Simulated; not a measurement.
**AlClO (singlet): PBE, r2SCAN, PBE0, B3LYP, wB97M-V, B2PLYP, RPA-PBE over vertical spin and charge gaps, cc-pVDZ**

How well do these functionals follow the top wave-function level for AlClO (singlet) over vertical spin and charge gaps?

Method: cc-pVDZ, all electrons in the functionals, frozen cores in the correlation of double hybrids and RPA; program: unnamed code, Gaussian basis.

Plan: PBE, r2SCAN, PBE0, B3LYP, wB97M-V, B2PLYP, RPA-PBE, at charge 0, singlet; charge 0, triplet; charge 1, doublet.

11 further runs of the same task are left out: 8 for a known fault of the program, 3 set aside as unsound or not needed.

## Step 1: The system

The geometry is a PBE0/def2-TZVP stationary point (not a proven minimum).

3 atoms, charge 0, spin multiplicity 1.

Atoms are counted from 1 here; the program's logs count them from 0.

Bond lengths: Al1–O2 1.699 Å, O2–Cl3 1.640 Å. Angles: Al1–O2–Cl3 180.0°.

No dispersion term is added; wB97M-V holds VV10 nonlocal correlation. B3LYP takes the VWN-RPA correlation.

The geometry shown and the zero of energy belong to the point charge 0, singlet. The yardstick, UCCSDT(Q), and other wave-function levels (R restricted, U unrestricted, valence and pair active spaces) come from earlier runs.

## Step 2: PBE, charge 0, singlet

Contents of in.yaml:

```yaml
crystal:
  periodic: [false, false, false]
  atoms:
    - {symbol: Al, position_ang: [0.000000, 0.000000, 1.679233]}
    - {symbol: O, position_ang: [0.000000, 0.000000, -0.019667]}
    - {symbol: Cl, position_ang: [0.000000, 0.000000, -1.659567]}
basis:
  gaussian: {orbitals: cc-pVDZ}
hamiltonian: {xc: {name: PBE}}
output: {orbitals: {seedname: orbitals}}
```

Launch:

```
> dft run in.yaml --threads 1 --pin off --events-out ev --progress --plain --max-ram 4096MiB --backend cpu
```

What it wrote:

```text
Functional definition: PBE
  name "PBE"
  cite "Perdew, Burke & Ernzerhof, Phys. Rev. Lett. 77, 3865 (1996) doi:10.1103/PhysRevLett.77.3865"
  parent pbe
  parameter kappa = 0.804
  parameter beta = 0.06672455060314922
  exchange = pbe_x(kappa = kappa, mu = beta*pi^2/3)
  correlation = pbe_c(beta = beta)
505 factors; integrals over basis functions are off by at most 1.5e-3 eV
mean field evaluation 1: about -21149.8287 eV, gradient 5.3e1 eV
mean field evaluation 2: about -21047.2439 eV, gradient 1.8e2 eV
mean field evaluation 4: about -21153.5033 eV, gradient 2.0e1 eV
mean field evaluation 8: about -21154.8817 eV, gradient 2.6e-1 eV
mean field evaluation 16: about -21154.8819 eV, gradient 2.2e-5 eV
mean field -21154.88192922 eV, -777.4275716049 hartree, gradient 2.2e-5 eV, S^2 0.000000; 0 other end points of the search recorded, 0 dependent functions left out
reference -21154.88195815 eV, -777.4275726681 hartree; 19, 19 occupied and 31, 31 virtual orbitals, 505 factors
Total energy: -21154.88195815 eV, -777.4275726681 hartree
```

It took 0.63 s on 1 thread of AMD EPYC 7R13, shared host.

## Step 3: PBE, charge 0, triplet

in.yaml: that of step 2 with these lines changed.

```diff
@@ -8,2 +8,3 @@
   gaussian: {orbitals: cc-pVDZ}
+magnetization: {spin_polarized: true, initial_magnetization: 2}
 hamiltonian: {xc: {name: PBE}}
```

Same command.

What it wrote (excerpt; [...] marks lines left out):

```text
Functional definition: PBE
  name "PBE"
  cite "Perdew, Burke & Ernzerhof, Phys. Rev. Lett. 77, 3865 (1996) doi:10.1103/PhysRevLett.77.3865"
  parent pbe
[...]
505 factors; integrals over basis functions are off by at most 1.5e-3 eV
[...]
mean field -21151.27680058 eV, -777.2950855710 hartree, gradient 9.5e-6 eV, S^2 2.005077; 14 other end points of the search recorded, 0 dependent functions left out
reference -21151.27683151 eV, -777.2950867075 hartree; 20, 18 occupied and 30, 32 virtual orbitals, 505 factors
Total energy: -21151.27683151 eV, -777.2950867075 hartree
```

Run time: 8.5 s. Hardware: 1 thread of AMD EPYC 7R13, shared host.

From the report: ⟨S²⟩ of the determinant 2.005 (pure triplet: 2.00).

From charge 0, singlet: +83.1 kcal/mol.

## Step 4: PBE, charge 1, doublet

in.yaml: that of step 3 with these lines changed.

```diff
@@ -8,3 +8,4 @@
   gaussian: {orbitals: cc-pVDZ}
-magnetization: {spin_polarized: true, initial_magnetization: 2}
+total_charge: 1
+magnetization: {spin_polarized: true, initial_magnetization: 1}
 hamiltonian: {xc: {name: PBE}}
```

The command is unchanged.

What it wrote:

```text
Functional definition: PBE
  name "PBE"
  cite "Perdew, Burke & Ernzerhof, Phys. Rev. Lett. 77, 3865 (1996) doi:10.1103/PhysRevLett.77.3865"
  parent pbe
  parameter kappa = 0.804
  parameter beta = 0.06672455060314922
  exchange = pbe_x(kappa = kappa, mu = beta*pi^2/3)
  correlation = pbe_c(beta = beta)
505 factors; integrals over basis functions are off by at most 1.5e-3 eV
mean field evaluation 1: about -21111.8113 eV, gradient 7.7e1 eV
mean field evaluation 2: about -20656.6134 eV, gradient 1.9e2 eV
mean field evaluation 4: about -21031.7775 eV, gradient 9.4e1 eV
mean field evaluation 8: about -21143.6222 eV, gradient 1.2e1 eV
mean field evaluation 16: about -21145.4069 eV, gradient 4.1e-1 eV
mean field evaluation 32: about -21145.4114 eV, gradient 1.9e-2 eV
mean field evaluation 64: about -21145.0653 eV, gradient 1.3e-4 eV
mean field -21145.54372954 eV, -777.0843990963 hartree, gradient 1.7e-5 eV, S^2 0.758399; 11 other end points of the search recorded, 0 dependent functions left out
reference -21145.54376230 eV, -777.0844003000 hartree; 19, 18 occupied and 31, 32 virtual orbitals, 505 factors
Total energy: -21145.54376230 eV, -777.0844003000 hartree
```

Run time: 5.5 s. Hardware: 1 thread of AMD EPYC 7R13, shared host.

From the report: ⟨S²⟩ of the determinant 0.758 (pure doublet: 0.75).

From charge 0, singlet: +215.3 kcal/mol.

## Step 5: r2SCAN, charge 0, singlet

in.yaml: that of step 4 with these lines changed.

```diff
@@ -8,5 +8,2 @@
   gaussian: {orbitals: cc-pVDZ}
-total_charge: 1
-magnetization: {spin_polarized: true, initial_magnetization: 1}
-hamiltonian: {xc: {name: PBE}}
-output: {orbitals: {seedname: orbitals}}
+hamiltonian: {xc: {name: r2SCAN}}
```

Same command.

What it wrote:

```text
Functional definition: r2SCAN
  name "r2SCAN"
  cite "Furness, Kaplan, Ning, Perdew & Sun, J. Phys. Chem. Lett. 11, 8208 (2020) doi:10.1021/acs.jpclett.0c02405"
  cite "Furness, Kaplan, Ning, Perdew & Sun, J. Phys. Chem. Lett. 11, 9248 (2020) doi:10.1021/acs.jpclett.0c03077"
  parent r2scan
  parameter k0 = 0.174
  parameter k1 = 0.065
  parameter a1 = 4.9479
  exchange = r2scan_x(k0 = k0, k1 = k1, a1 = a1)
  correlation = r2scan_c
505 factors; integrals over basis functions are off by at most 1.5e-3 eV
mean field evaluation 1: about -21158.7399 eV, gradient 4.8e1 eV
mean field evaluation 2: about -21083.8872 eV, gradient 1.7e2 eV
mean field evaluation 4: about -21162.4526 eV, gradient 1.3e1 eV
mean field evaluation 8: about -21163.0228 eV, gradient 5.4e-1 eV
mean field evaluation 16: about -21163.0238 eV, gradient 2.5e-5 eV
mean field -21163.02383511 eV, -777.7267811274 hartree, gradient 2.5e-5 eV, S^2 0.000000; 0 other end points of the search recorded, 0 dependent functions left out
reference -21163.02384330 eV, -777.7267814283 hartree; 19, 19 occupied and 31, 31 virtual orbitals, 505 factors
Total energy: -21163.02384330 eV, -777.7267814283 hartree
```

It took 1.4 s on 1 thread of AMD EPYC 7R13, shared host.

## Step 6: r2SCAN, charge 0, triplet

in.yaml: that of step 5 with these lines changed.

```diff
@@ -8,2 +8,4 @@
   gaussian: {orbitals: cc-pVDZ}
+magnetization: {spin_polarized: true, initial_magnetization: 2}
 hamiltonian: {xc: {name: r2SCAN}}
+output: {forces: true}
```

Same command.

What it wrote (excerpt; [...] marks lines left out):

```text
Functional definition: r2SCAN
  name "r2SCAN"
  cite "Furness, Kaplan, Ning, Perdew & Sun, J. Phys. Chem. Lett. 11, 8208 (2020) doi:10.1021/acs.jpclett.0c02405"
  cite "Furness, Kaplan, Ning, Perdew & Sun, J. Phys. Chem. Lett. 11, 9248 (2020) doi:10.1021/acs.jpclett.0c03077"
  parent r2scan
[...]
505 factors; integrals over basis functions are off by at most 1.5e-3 eV
[...]
mean field -21159.68776381 eV, -777.6041827685 hartree, gradient 6.8e-6 eV, S^2 2.006548; 12 other end points of the search recorded, 0 dependent functions left out
[...]
reference -21159.68777647 eV, -777.6041832338 hartree; 20, 18 occupied and 30, 32 virtual orbitals, 505 factors
Total energy: -21159.68777647 eV, -777.6041832338 hartree
Atom 0 at     0.000000     0.000000     1.679233 Å, force     0.000000     0.000000     0.490420 eV/Å
Atom 1 at     0.000000     0.000000    -0.019667 Å, force    -0.000000    -0.000000     0.028235 eV/Å
Atom 2 at     0.000000     0.000000    -1.659567 Å, force    -0.000000     0.000000    -0.518656 eV/Å
Dipole moment:    -0.000000     0.000000     0.280069 e Å
```

Wall time 23 s (1 thread of AMD EPYC 7R13, shared host).

From the report: ⟨S²⟩ of the determinant 2.007 (pure triplet: 2.00).

From charge 0, singlet: +76.9 kcal/mol.

## Step 7: r2SCAN, charge 1, doublet

in.yaml: that of step 6 with these lines changed.

```diff
@@ -8,3 +8,4 @@
   gaussian: {orbitals: cc-pVDZ}
-magnetization: {spin_polarized: true, initial_magnetization: 2}
+total_charge: 1
+magnetization: {spin_polarized: true, initial_magnetization: 1}
 hamiltonian: {xc: {name: r2SCAN}}
```

Launched as before.

What it wrote (excerpt; [...] marks lines left out):

```text
Functional definition: r2SCAN
  name "r2SCAN"
  cite "Furness, Kaplan, Ning, Perdew & Sun, J. Phys. Chem. Lett. 11, 8208 (2020) doi:10.1021/acs.jpclett.0c02405"
  cite "Furness, Kaplan, Ning, Perdew & Sun, J. Phys. Chem. Lett. 11, 9248 (2020) doi:10.1021/acs.jpclett.0c03077"
  parent r2scan
[...]
505 factors; integrals over basis functions are off by at most 1.5e-3 eV
[...]
mean field -21153.70363172 eV, -777.3842699704 hartree, gradient 6.7e-6 eV, S^2 0.771092; 4 other end points of the search recorded, 0 dependent functions left out
[...]
reference -21153.70364580 eV, -777.3842704879 hartree; 19, 18 occupied and 31, 32 virtual orbitals, 505 factors
Total energy: -21153.70364580 eV, -777.3842704879 hartree
Atom 0 at     0.000000     0.000000     1.679233 Å, force     0.000000     0.000000    -1.467913 eV/Å
Atom 1 at     0.000000     0.000000    -0.019667 Å, force    -0.000000    -0.000000     2.264296 eV/Å
Atom 2 at     0.000000     0.000000    -1.659567 Å, force     0.000000     0.000000    -0.796383 eV/Å
Dipole moment:    -0.000000     0.000000     1.733030 e Å
```

It took 6.5 s on 1 thread of AMD EPYC 7R13, shared host.

From the report: ⟨S²⟩ of the determinant 0.771 (pure doublet: 0.75).

From charge 0, singlet: +214.9 kcal/mol.

## Step 8: PBE0, charge 0, singlet

in.yaml: that of step 7 with these lines changed.

```diff
@@ -8,5 +8,3 @@
   gaussian: {orbitals: cc-pVDZ}
-total_charge: 1
-magnetization: {spin_polarized: true, initial_magnetization: 1}
-hamiltonian: {xc: {name: r2SCAN}}
-output: {forces: true}
+hamiltonian: {xc: {name: PBE0}}
+output: {orbitals: {seedname: orbitals}}
```

Launched as before.

What it wrote:

```text
Functional definition: PBE0
  name "PBE0"
  cite "Adamo & Barone, J. Chem. Phys. 110, 6158 (1999) doi:10.1063/1.478522"
  cite "Perdew, Burke & Ernzerhof, Phys. Rev. Lett. 77, 3865 (1996) doi:10.1103/PhysRevLett.77.3865"
  parent pbe
  parameter a = 0.25
  parameter kappa = 0.804
  parameter beta = 0.06672455060314922
  exchange = (1 - a)*pbe_x(kappa = kappa, mu = beta*pi^2/3) + a*exact_x
  correlation = pbe_c(beta = beta)
505 factors; integrals over basis functions are off by at most 1.5e-3 eV
mean field evaluation 1: about -21152.7579 eV, gradient 4.3e1 eV
mean field evaluation 2: about -21128.1048 eV, gradient 1.1e2 eV
mean field evaluation 4: about -21156.1600 eV, gradient 3.3e0 eV
mean field evaluation 8: about -21156.2701 eV, gradient 1.9e-1 eV
mean field evaluation 16: about -21156.2702 eV, gradient 7.7e-6 eV
mean field -21156.27020097 eV, -777.4785896507 hartree, gradient 7.7e-6 eV, S^2 0.000000; 0 other end points of the search recorded, 0 dependent functions left out
reference -21156.27022308 eV, -777.4785904633 hartree; 19, 19 occupied and 31, 31 virtual orbitals, 505 factors
Total energy: -21156.27022308 eV, -777.4785904633 hartree
```

Wall time 0.91 s (1 thread of AMD EPYC 7R13, shared host).

## Step 9: PBE0, charge 0, triplet

in.yaml: that of step 8 with these lines changed.

```diff
@@ -8,3 +8,4 @@
   gaussian: {orbitals: cc-pVDZ}
+magnetization: {spin_polarized: true, initial_magnetization: 2}
 hamiltonian: {xc: {name: PBE0}}
-output: {orbitals: {seedname: orbitals}}
+output: {forces: true, orbitals: {seedname: orbitals}}
```

Same command.

What it wrote (excerpt; [...] marks lines left out):

```text
Functional definition: PBE0
  name "PBE0"
  cite "Adamo & Barone, J. Chem. Phys. 110, 6158 (1999) doi:10.1063/1.478522"
  cite "Perdew, Burke & Ernzerhof, Phys. Rev. Lett. 77, 3865 (1996) doi:10.1103/PhysRevLett.77.3865"
  parent pbe
[...]
505 factors; integrals over basis functions are off by at most 1.5e-3 eV
[...]
mean field -21152.79872054 eV, -777.3510150979 hartree, gradient 9.2e-6 eV, S^2 2.003228; 10 other end points of the search recorded, 0 dependent functions left out
[...]
reference -21152.79874330 eV, -777.3510159343 hartree; 20, 18 occupied and 30, 32 virtual orbitals, 505 factors
Total energy: -21152.79874330 eV, -777.3510159343 hartree
Atom 0 at     0.000000     0.000000     1.679233 Å, force    -0.000000     0.000000     0.425951 eV/Å
Atom 1 at     0.000000     0.000000    -0.019667 Å, force     0.000000    -0.000000    -0.335071 eV/Å
Atom 2 at     0.000000     0.000000    -1.659567 Å, force    -0.000000     0.000000    -0.090880 eV/Å
Dipole moment:    -0.000000     0.000000     0.275265 e Å
```

Run time: 11 s. Hardware: 1 thread of AMD EPYC 7R13, shared host.

From the report: ⟨S²⟩ of the determinant 2.003 (pure triplet: 2.00).

From charge 0, singlet: +80.1 kcal/mol.

## Step 10: PBE0, charge 1, doublet

in.yaml: that of step 9 with these lines changed.

```diff
@@ -8,3 +8,4 @@
   gaussian: {orbitals: cc-pVDZ}
-magnetization: {spin_polarized: true, initial_magnetization: 2}
+total_charge: 1
+magnetization: {spin_polarized: true, initial_magnetization: 1}
 hamiltonian: {xc: {name: PBE0}}
```

Launched as before.

What it wrote (excerpt; [...] marks lines left out):

```text
Functional definition: PBE0
  name "PBE0"
  cite "Adamo & Barone, J. Chem. Phys. 110, 6158 (1999) doi:10.1063/1.478522"
  cite "Perdew, Burke & Ernzerhof, Phys. Rev. Lett. 77, 3865 (1996) doi:10.1103/PhysRevLett.77.3865"
  parent pbe
[...]
505 factors; integrals over basis functions are off by at most 1.5e-3 eV
[...]
mean field -21146.80126472 eV, -777.1306126619 hartree, gradient 9.7e-8 eV, S^2 0.757787; 4 other end points of the search recorded, 0 dependent functions left out
[...]
reference -21146.80129027 eV, -777.1306136008 hartree; 19, 18 occupied and 31, 32 virtual orbitals, 505 factors
Total energy: -21146.80129027 eV, -777.1306136008 hartree
Atom 0 at     0.000000     0.000000     1.679233 Å, force    -0.000000    -0.000000    -1.649237 eV/Å
Atom 1 at     0.000000     0.000000    -0.019667 Å, force    -0.000000     0.000000     2.182885 eV/Å
Atom 2 at     0.000000     0.000000    -1.659567 Å, force     0.000000    -0.000000    -0.533648 eV/Å
Dipole moment:    -0.000000     0.000000     1.761863 e Å
```

Run time: 5.5 s. Hardware: 1 thread of AMD EPYC 7R13, shared host.

From the report: ⟨S²⟩ of the determinant 0.758 (pure doublet: 0.75).

From charge 0, singlet: +218.4 kcal/mol.

## Step 11: B3LYP, charge 0, singlet

in.yaml: that of step 10 with these lines changed.

```diff
@@ -8,5 +8,2 @@
   gaussian: {orbitals: cc-pVDZ}
-total_charge: 1
-magnetization: {spin_polarized: true, initial_magnetization: 1}
-hamiltonian: {xc: {name: PBE0}}
-output: {forces: true, orbitals: {seedname: orbitals}}
+hamiltonian: {xc: {name: B3LYP}}
```

The command is unchanged.

What it wrote (excerpt; [...] marks lines left out):

```text
Functional definition: B3LYP
  name "B3LYP"
  cite "Stephens, Devlin, Chabalowski & Frisch, J. Phys. Chem. 98, 11623 (1994) doi:10.1021/j100096a001"
  cite "Becke, Phys. Rev. A 38, 3098 (1988) doi:10.1103/PhysRevA.38.3098"
  cite "Lee, Yang & Parr, Phys. Rev. B 37, 785 (1988) doi:10.1103/PhysRevB.37.785"
  cite "Vosko, Wilk & Nusair, Can. J. Phys. 58, 1200 (1980) doi:10.1139/p80-159"
[...]
505 factors; integrals over basis functions are off by at most 1.5e-3 eV
[...]
mean field -21166.64730534 eV, -777.8599412025 hartree, gradient 1.9e-5 eV, S^2 0.000000; 0 other end points of the search recorded, 0 dependent functions left out
reference -21166.64750253 eV, -777.8599484488 hartree; 19, 19 occupied and 31, 31 virtual orbitals, 505 factors
Total energy: -21166.64750253 eV, -777.8599484488 hartree
```

Wall time 0.85 s (1 thread of AMD EPYC 7R13, shared host).

## Step 12: B3LYP, charge 0, triplet

in.yaml: that of step 11 with these lines changed.

```diff
@@ -8,2 +8,3 @@
   gaussian: {orbitals: cc-pVDZ}
+magnetization: {spin_polarized: true, initial_magnetization: 2}
 hamiltonian: {xc: {name: B3LYP}}
```

Same command.

What it wrote (excerpt; [...] marks lines left out):

```text
Functional definition: B3LYP
  name "B3LYP"
  cite "Stephens, Devlin, Chabalowski & Frisch, J. Phys. Chem. 98, 11623 (1994) doi:10.1021/j100096a001"
  cite "Becke, Phys. Rev. A 38, 3098 (1988) doi:10.1103/PhysRevA.38.3098"
  cite "Lee, Yang & Parr, Phys. Rev. B 37, 785 (1988) doi:10.1103/PhysRevB.37.785"
  cite "Vosko, Wilk & Nusair, Can. J. Phys. 58, 1200 (1980) doi:10.1139/p80-159"
[...]
505 factors; integrals over basis functions are off by at most 1.5e-3 eV
[...]
mean field -21162.93718192 eV, -777.7235966815 hartree, gradient 1.1e-5 eV, S^2 2.001988; 12 other end points of the search recorded, 0 dependent functions left out
reference -21162.93736774 eV, -777.7236035101 hartree; 20, 18 occupied and 30, 32 virtual orbitals, 505 factors
Total energy: -21162.93736774 eV, -777.7236035101 hartree
```

Run time: 11 s. Hardware: 1 thread of AMD EPYC 7R13, shared host.

From the report: ⟨S²⟩ of the determinant 2.002 (pure triplet: 2.00).

From charge 0, singlet: +85.6 kcal/mol.

## Step 13: B3LYP, charge 1, doublet

in.yaml: that of step 12 with these lines changed.

```diff
@@ -8,3 +8,4 @@
   gaussian: {orbitals: cc-pVDZ}
-magnetization: {spin_polarized: true, initial_magnetization: 2}
+total_charge: 1
+magnetization: {spin_polarized: true, initial_magnetization: 1}
 hamiltonian: {xc: {name: B3LYP}}
```

The command is unchanged.

What it wrote (excerpt; [...] marks lines left out):

```text
Functional definition: B3LYP
  name "B3LYP"
  cite "Stephens, Devlin, Chabalowski & Frisch, J. Phys. Chem. 98, 11623 (1994) doi:10.1021/j100096a001"
  cite "Becke, Phys. Rev. A 38, 3098 (1988) doi:10.1103/PhysRevA.38.3098"
  cite "Lee, Yang & Parr, Phys. Rev. B 37, 785 (1988) doi:10.1103/PhysRevB.37.785"
  cite "Vosko, Wilk & Nusair, Can. J. Phys. 58, 1200 (1980) doi:10.1139/p80-159"
[...]
505 factors; integrals over basis functions are off by at most 1.5e-3 eV
[...]
mean field -21157.10320120 eV, -777.5092018444 hartree, gradient 2.6e-5 eV, S^2 0.760717; 11 other end points of the search recorded, 0 dependent functions left out
reference -21157.10340840 eV, -777.5092094591 hartree; 19, 18 occupied and 31, 32 virtual orbitals, 505 factors
Total energy: -21157.10340840 eV, -777.5092094591 hartree
```

Run time: 4.8 s. Hardware: 1 thread of AMD EPYC 7R13, shared host.

From the report: ⟨S²⟩ of the determinant 0.761 (pure doublet: 0.75).

From charge 0, singlet: +220.1 kcal/mol.

## Step 14: wB97M-V, charge 0, singlet

in.yaml: that of step 13 with these lines changed.

```diff
@@ -8,4 +8,3 @@
   gaussian: {orbitals: cc-pVDZ}
-total_charge: 1
-magnetization: {spin_polarized: true, initial_magnetization: 1}
-hamiltonian: {xc: {name: B3LYP}}
+hamiltonian: {xc: {name: wB97M-V}}
+output: {orbitals: {seedname: orbitals}}
```

Same command.

What it wrote (excerpt; [...] marks lines left out):

```text
Functional definition: wB97M-V
  name "wB97M-V"
  cite "Mardirossian & Head-Gordon, J. Chem. Phys. 144, 214110 (2016) doi:10.1063/1.4952647"
  cite "Becke, J. Chem. Phys. 107, 8554 (1997) doi:10.1063/1.475007"
  cite "Vydrov & Van Voorhis, J. Chem. Phys. 133, 244103 (2010) doi:10.1063/1.3521275"
  # Of w^i u^j: cxij and so on, Table III.
[...]
  gx(w, u) = 1 - cx + cx01*u + cx10*w
  gss(w, u) = css00 + css04*u^4 + css10*w + css20*w^2 + css43*w^4*u^3
  gos(w, u) = cos00 + cos10*w + (cos20 + cos21*u)*w^2 + (cos60 + cos61*u)*w^6
[...]
      + integral(e_c_pw_mod_opposite_spin*gos(b97_w_opposite, b97_u_opposite)) + vv10(b, c)
505 factors; integrals over basis functions are off by at most 1.5e-3 eV
132 factors; integrals over basis functions are off by at most 3.3e-5 eV
[...]
mean field -21164.38211253 eV, -777.7766969022 hartree, gradient 1.2e-5 eV, S^2 0.000000; 0 other end points of the search recorded, 0 dependent functions left out
reference -21164.38214559 eV, -777.7766981171 hartree; 19, 19 occupied and 31, 31 virtual orbitals, 505 factors
Total energy: -21164.38214559 eV, -777.7766981171 hartree
```

It took 3 s on 1 thread of AMD EPYC 7R13, shared host.

## Step 15: wB97M-V, charge 0, triplet

in.yaml: that of step 14 with these lines changed.

```diff
@@ -8,3 +8,4 @@
   gaussian: {orbitals: cc-pVDZ}
+magnetization: {spin_polarized: true, initial_magnetization: 2}
 hamiltonian: {xc: {name: wB97M-V}}
-output: {orbitals: {seedname: orbitals}}
+output: {forces: true, orbitals: {seedname: orbitals}}
```

Launched as before.

What it wrote (excerpt; [...] marks lines left out):

```text
Functional definition: wB97M-V
  name "wB97M-V"
  cite "Mardirossian & Head-Gordon, J. Chem. Phys. 144, 214110 (2016) doi:10.1063/1.4952647"
  cite "Becke, J. Chem. Phys. 107, 8554 (1997) doi:10.1063/1.475007"
  cite "Vydrov & Van Voorhis, J. Chem. Phys. 133, 244103 (2010) doi:10.1063/1.3521275"
  # Of w^i u^j: cxij and so on, Table III.
[...]
  gx(w, u) = 1 - cx + cx01*u + cx10*w
  gss(w, u) = css00 + css04*u^4 + css10*w + css20*w^2 + css43*w^4*u^3
  gos(w, u) = cos00 + cos10*w + (cos20 + cos21*u)*w^2 + (cos60 + cos61*u)*w^6
[...]
      + integral(e_c_pw_mod_opposite_spin*gos(b97_w_opposite, b97_u_opposite)) + vv10(b, c)
505 factors; integrals over basis functions are off by at most 1.5e-3 eV
132 factors; integrals over basis functions are off by at most 3.3e-5 eV
[...]
mean field -21160.37607500 eV, -777.6294777381 hartree, gradient 3.0e-5 eV, S^2 2.001382; 3 other end points of the search recorded, 0 dependent functions left out
[...]
reference -21160.37610551 eV, -777.6294788595 hartree; 20, 18 occupied and 30, 32 virtual orbitals, 505 factors
Total energy: -21160.37610551 eV, -777.6294788595 hartree
Atom 0 at     0.000000     0.000000     1.679233 Å, force     0.000000    -0.000000     0.404155 eV/Å
Atom 1 at     0.000000     0.000000    -0.019667 Å, force    -0.000000    -0.000000    -0.088319 eV/Å
Atom 2 at     0.000000     0.000000    -1.659567 Å, force    -0.000000     0.000000    -0.315836 eV/Å
Dipole moment:    -0.000000     0.000000     0.278074 e Å
```

Wall time 14 s (1 thread of AMD EPYC 7R13, shared host); peak memory 0.25 GiB.

From the report: ⟨S²⟩ of the determinant 2.001 (pure triplet: 2.00).

From charge 0, singlet: +92.4 kcal/mol.

(Part 1 of 2 ends here.)
